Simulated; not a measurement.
According to DFT-LDA with PAW potentials, InSb in the zinc blende structure (F-43m) relaxes to a = 6.450 Å. Sb has 4 nearest neighbours from 2.79 Å (tetrahedral); In has 4 nearest neighbours from 2.79 Å (tetrahedral). Against the elements it lies at -0.087 eV/atom, with no fitted shifts.

Electronic character: no gap, with almost no states at the Fermi level (zero-gap or semimetallic).

The bulk modulus is 46.4 GPa. The relaxed-ion elastic constants in GPa are C11 = 66.0, C12 = 36.6, C44 = 29.1. The elastic constants imply a Debye temperature near 200 K. The phonon dispersion is stable (no imaginary branch). The highest mode at Γ lies at 178 cm⁻¹.

Measured, for comparison: gap (eV) 0.26 [E0, Γ; static lattice; as given in arXiv:2302.06325] against 0.00 (no spin–orbit coupling); a (Å) 6.468 [static lattice; 0 K; as given in Daniel Mejia-Rodriguez, S. B. Trickey, Physical review. B. (2018), arXiv:1807.09216] against 6.450; B₀ (GPa) 46.1 [static lattice; 0 K; as given in Daniel Mejia-Rodriguez, S. B. Trickey, Physical review. B. (2018), arXiv:1807.09216] against 46.4. The calculation is for a static lattice.

Symmetry was held in the LDA relaxation. As this level gives no gap, shear constants depend on the k-mesh and smearing (Fermi–Dirac, 0.1 eV here). As this level gives no gap, phonon frequencies hold no LO–TO term and depend on the k-mesh and smearing (Fermi–Dirac, 0.1 eV here). The references are the lowest solids computed at this level, not always the standard phases. Spin–orbit coupling is left out wherever it is not named.

Potentials: the later of the program's two PAW sets.
